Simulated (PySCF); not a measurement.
# From one method to the next for AlH, part 2 of 2

PySCF 2.14.0; each run moves one setting of the base script, with the edits that it forces.

### Step 5. Camb3lyp

Variant 3 changes functional: revtpss → camb3lyp.

File input.py:

```python
from pyscf import gto, dft

mol = gto.M(
    atom='Al 0 0 0; H 0 0 1.515',
    basis='crenbl',
    ecp={'Al': 'crenbl'},
    charge=0,
    spin=0,
    verbose=4,
)
mf = dft.RKS(mol, xc='camb3lyp')
mf.kernel()
mf.mulliken_pop()
mf.dip_moment()
print('orbital energies (hartree):', mf.mo_energy[..., max(0, mol.nelec[1]-3):mol.nelec[0]+3].round(4))
```

Started as:

```
python input.py
```

Standard output:

```text
PySCF version 2.14.0

[INPUT] verbose = 4
[INPUT] num. atoms = 2
[INPUT] num. electrons = 4
[INPUT] charge = 0
[INPUT] spin (= nelec alpha-beta = 2S) = 0
[INPUT] symmetry False subgroup None
[INPUT] Mole.unit = angstrom
[INPUT] Symbol           X                Y                Z      unit          X                Y                Z       unit  Magmom
[INPUT]  1 Al     0.000000000000   0.000000000000   0.000000000000 AA    0.000000000000   0.000000000000   0.000000000000 Bohr   0.0
[INPUT]  2 H      0.000000000000   0.000000000000   1.515000000000 AA    0.000000000000   0.000000000000   2.862935078716 Bohr   0.0

nuclear repulsion = 1.04787566518812
number of shells = 12
number of NR pGTOs = 20
number of NR cGTOs = 20
basis = crenbl
ecp = {'Al': 'crenbl'}

******** <class 'pyscf.dft.rks.RKS'> ********
method = RKS
initial guess = minao
damping factor = 0
level_shift factor = 0
DIIS = <class 'pyscf.scf.diis.CDIIS'>
diis_start_cycle = 1
diis_space = 8
diis_damp = 0
SCF conv_tol = 1e-09
SCF conv_tol_grad = None
SCF max_cycles = 50
direct_scf = True
direct_scf_tol = 1e-13
XC library pyscf.dft.libxc version 7.0.0
    S. Lehtola, C. Steigemann, M. J.T. Oliveira, and M. A.L. Marques.,  SoftwareX 7, 1–5 (2018)
XC functionals = camb3lyp
    T. Yanai, D. P. Tew, and N. C. Handy.,  Chem. Phys. Lett. 393, 51 (2004)
radial grids:
    Treutler-Ahlrichs [JCP 102, 346 (1995); DOI:10.1063/1.469408] (M4) radial grids

becke partition: Becke, JCP 88, 2547 (1988); DOI:10.1063/1.454033
pruning grids: <function nwchem_prune>
grids dens level: 3
symmetrized grids: False
atomic radii adjust function: <function treutler_atomic_radii_adjust>
small_rho_cutoff = 0
Set gradient conv threshold to 3.16228e-05
Initial guess from minao.
tot grids = 28992
init E= -0.476518797902547
  HOMO = -0.208864115473327  LUMO = -0.0599588172747544  gap/eV = 4.05192
cycle= 1 E= -2.52431351769124  delta_E= -2.05  |g|= 0.158  |ddm|= 1.38
  HOMO = -0.242423186020703  LUMO = -0.0264415018724751  gap/eV = 5.87716
cycle= 2 E= -2.53006243143397  delta_E= -0.00575  |g|= 0.0222  |ddm|= 0.228
  HOMO = -0.247536850677414  LUMO = -0.0277900453833456  gap/eV = 5.97962
cycle= 3 E= -2.53032783440704  delta_E= -0.000265  |g|= 0.00417  |ddm|= 0.059
  HOMO = -0.247992941972531  LUMO = -0.028427484248801  gap/eV = 5.97468
cycle= 4 E= -2.53033867939203  delta_E= -1.08e-05  |g|= 0.00052  |ddm|= 0.0123
  HOMO = -0.247950012592413  LUMO = -0.0284160680553616  gap/eV = 5.97382
cycle= 5 E= -2.53033906169532  delta_E= -3.82e-07  |g|= 5.98e-05  |ddm|= 0.00413
  HOMO = -0.24797334286724  LUMO = -0.0284398319920232  gap/eV = 5.97381
cycle= 6 E= -2.53033906722724  delta_E= -5.53e-09  |g|= 7.33e-06  |ddm|= 0.000549
  HOMO = -0.247971591477398  LUMO = -0.0284384531005449  gap/eV = 5.97380
cycle= 7 E= -2.53033906731104  delta_E= -8.38e-11  |g|= 4.65e-07  |ddm|= 7.15e-05
  HOMO = -0.247971803157891  LUMO = -0.028438606572463  gap/eV = 5.97380
Extra cycle  E= -2.53033906731132  delta_E= -2.82e-13  |g|= 1.15e-07  |ddm|= 3.44e-06
converged SCF energy = -2.53033906731132
 ** Mulliken pop  **
pop of  0 Al 3s          -0.00005
pop of  0 Al 4s          -0.14365
pop of  0 Al 5s           1.36912
pop of  0 Al 6s           0.67014
pop of  0 Al 3px         -0.00000
pop of  0 Al 3py          0.00000
pop of  0 Al 3pz         -0.00070
pop of  0 Al 4px          0.00000
pop of  0 Al 4py         -0.00000
pop of  0 Al 4pz         -0.00333
pop of  0 Al 5px          0.00000
pop of  0 Al 5py          0.00000
pop of  0 Al 5pz          0.55208
pop of  0 Al 6px          0.00000
pop of  0 Al 6py          0.00000
pop of  0 Al 6pz          0.24474
pop of  1 H 1s            0.00704
pop of  1 H 2s            0.11990
pop of  1 H 3s            0.62029
pop of  1 H 4s            0.56441
 ** Mulliken atomic charges  **
charge of    0Al =      0.31165
charge of    1H =     -0.31165
Dipole moment(X, Y, Z, Debye): -0.00000,  0.00000,  0.78643
orbital energies (hartree): [-0.4536 -0.248  -0.0284 -0.0284  0.1029]
```

Wall time 1.1 s (1 thread, shared host).

This run: E(SCF) = -2.530339 Eh, 7 cycles, μ = 0.79 D.

### Step 6. TDA

Variant 4 changes step after the SCF: analyze → tda; number of roots: none → 6.

File input.py:

```python
from pyscf import gto, dft, tdscf

mol = gto.M(
    atom='Al 0 0 0; H 0 0 1.515',
    basis='crenbl',
    ecp={'Al': 'crenbl'},
    charge=0,
    spin=0,
    verbose=4,
)
mf = dft.RKS(mol, xc='revtpss')
mf.kernel()
td = tdscf.TDA(mf)
td.nstates = 6
td.kernel()
td.analyze(verbose=3)
mf.dip_moment()
print('orbital energies (hartree):', mf.mo_energy[..., max(0, mol.nelec[1]-3):mol.nelec[0]+3].round(4))
```

Started as:

```
python input.py
```

Standard output:

```text
PySCF version 2.14.0

[INPUT] verbose = 4
[INPUT] num. atoms = 2
[INPUT] num. electrons = 4
[INPUT] charge = 0
[INPUT] spin (= nelec alpha-beta = 2S) = 0
[INPUT] symmetry False subgroup None
[INPUT] Mole.unit = angstrom
[INPUT] Symbol           X                Y                Z      unit          X                Y                Z       unit  Magmom
[INPUT]  1 Al     0.000000000000   0.000000000000   0.000000000000 AA    0.000000000000   0.000000000000   0.000000000000 Bohr   0.0
[INPUT]  2 H      0.000000000000   0.000000000000   1.515000000000 AA    0.000000000000   0.000000000000   2.862935078716 Bohr   0.0

nuclear repulsion = 1.04787566518812
number of shells = 12
number of NR pGTOs = 20
number of NR cGTOs = 20
basis = crenbl
ecp = {'Al': 'crenbl'}

******** <class 'pyscf.dft.rks.RKS'> ********
method = RKS
initial guess = minao
damping factor = 0
level_shift factor = 0
DIIS = <class 'pyscf.scf.diis.CDIIS'>
diis_start_cycle = 1
diis_space = 8
diis_damp = 0
SCF conv_tol = 1e-09
SCF conv_tol_grad = None
SCF max_cycles = 50
direct_scf = True
direct_scf_tol = 1e-13
XC library pyscf.dft.libxc version 7.0.0
    S. Lehtola, C. Steigemann, M. J.T. Oliveira, and M. A.L. Marques.,  SoftwareX 7, 1–5 (2018)
XC functionals = revtpss
    J. P. Perdew, A. Ruzsinszky, G. I. Csonka, L. A. Constantin, and J. Sun.,  Phys. Rev. Lett. 103, 026403 (2009)
    J. P. Perdew, A. Ruzsinszky, G. I. Csonka, L. A. Constantin, and J. Sun.,  Phys. Rev. Lett. 106, 179902 (2011)
    J. P. Perdew, A. Ruzsinszky, G. I. Csonka, L. A. Constantin, and J. Sun.,  Phys. Rev. Lett. 103, 026403 (2009)
    J. P. Perdew, A. Ruzsinszky, G. I. Csonka, L. A. Constantin, and J. Sun.,  Phys. Rev. Lett. 106, 179902 (2011)
radial grids:
    Treutler-Ahlrichs [JCP 102, 346 (1995); DOI:10.1063/1.469408] (M4) radial grids

becke partition: Becke, JCP 88, 2547 (1988); DOI:10.1063/1.454033
pruning grids: <function nwchem_prune>
grids dens level: 3
symmetrized grids: False
atomic radii adjust function: <function treutler_atomic_radii_adjust>
small_rho_cutoff = 0
Set gradient conv threshold to 3.16228e-05
Initial guess from minao.
tot grids = 28992
init E= -0.553559732704017
  HOMO = -0.208690606266059  LUMO = -0.0980505648149519  gap/eV = 3.01067
cycle= 1 E= -2.53936213291824  delta_E= -1.99  |g|= 0.149  |ddm|= 1.41
  HOMO = -0.172353428515223  LUMO = -0.0731110066211559  gap/eV = 2.70052
cycle= 2 E= -2.54483838880913  delta_E= -0.00548  |g|= 0.0642  |ddm|= 0.322
  HOMO = -0.178470209181226  LUMO = -0.0733292401695188  gap/eV = 2.86103
cycle= 3 E= -2.5474318375967  delta_E= -0.00259  |g|= 0.0109  |ddm|= 0.23
  HOMO = -0.180482774460033  LUMO = -0.0746472795856257  gap/eV = 2.87993
cycle= 4 E= -2.54751437283011  delta_E= -8.25e-05  |g|= 0.00073  |ddm|= 0.0487
  HOMO = -0.179954687571449  LUMO = -0.0742437183633356  gap/eV = 2.87654
cycle= 5 E= -2.54751480665406  delta_E= -4.34e-07  |g|= 3.69e-05  |ddm|= 0.00455
  HOMO = -0.179984035289147  LUMO = -0.0742694066882328  gap/eV = 2.87664
cycle= 6 E= -2.54751480740356  delta_E= -7.5e-10  |g|= 5.19e-06  |ddm|= 0.000149
  HOMO = -0.179979509511294  LUMO = -0.0742659698992982  gap/eV = 2.87661
Extra cycle  E= -2.54751480741983  delta_E= -1.63e-11  |g|= 1.54e-06  |ddm|= 2.49e-05
converged SCF energy = -2.54751480741983

******** <class 'pyscf.tdscf.rks.TDA'> for <class 'pyscf.dft.rks.RKS'> ********
nstates = 6 singlet
deg_eia_thresh = 1.000e-03
wfnsym = None
conv_tol = 1e-05
eigh lindep = 1e-12
eigh level_shift = 0
eigh max_cycle = 100

Excitation energies (eV)
[3.25007788 3.25007788 7.10293033 8.36273719 8.60343415 8.60343415]

** Singlet excitation energies and oscillator strengths **
Excited State   1:      3.25008 eV    381.48 nm  f=0.1332
Excited State   2:      3.25008 eV    381.48 nm  f=0.1332
Excited State   3:      7.10293 eV    174.55 nm  f=0.1023
Excited State   4:      8.36274 eV    148.26 nm  f=0.9241
Excited State   5:      8.60343 eV    144.11 nm  f=0.6490
Excited State   6:      8.60343 eV    144.11 nm  f=0.6490
Dipole moment(X, Y, Z, Debye): -0.00000, -0.00000,  0.82033
orbital energies (hartree): [-0.3603 -0.18   -0.0743 -0.0743  0.0662]
```

Wall time 2.7 s (1 thread, shared host).

Result: E(SCF) = -2.547515 Eh (no change), 6 cycles, μ = 0.82 D, excitations 3.25, 3.25, 7.10, 8.36, 8.60 eV.

Spectrum from the printed roots.

```csv
excitation energy (eV),relative intensity
3.25,21
7.10,8
8.36,71
8.60,100
```

### Step 7. Side by side

This closing draws on all 2 parts.

```
         run  E(SCF) (hartree)  from base (eV)  cycles  gap (eV)  SCF dipole (D)                                   after the SCF
        base         -2.547515               0       6      2.88            0.82                                             n/a
EOM-IP (RHF)         -2.444594  not comparable       7      8.41            0.90  CCSD correlation -1.251 eV, first root 7.54 eV
        pw91         -2.537315  not comparable       7      2.17            0.73                                             n/a
    camb3lyp         -2.530339  not comparable       7      5.98            0.79                                             n/a
         TDA         -2.547515          0.0000       6      2.88            0.82                       lowest root found 3.25 eV
```

Wall time on 1 thread, shared host, start-up included: base 1.3 s; EOM-IP (RHF) 0.99 s; pw91 1.1 s; camb3lyp 1.1 s; TDA 2.7 s.

**Reading.** A lower total energy from another functional means nothing by itself.
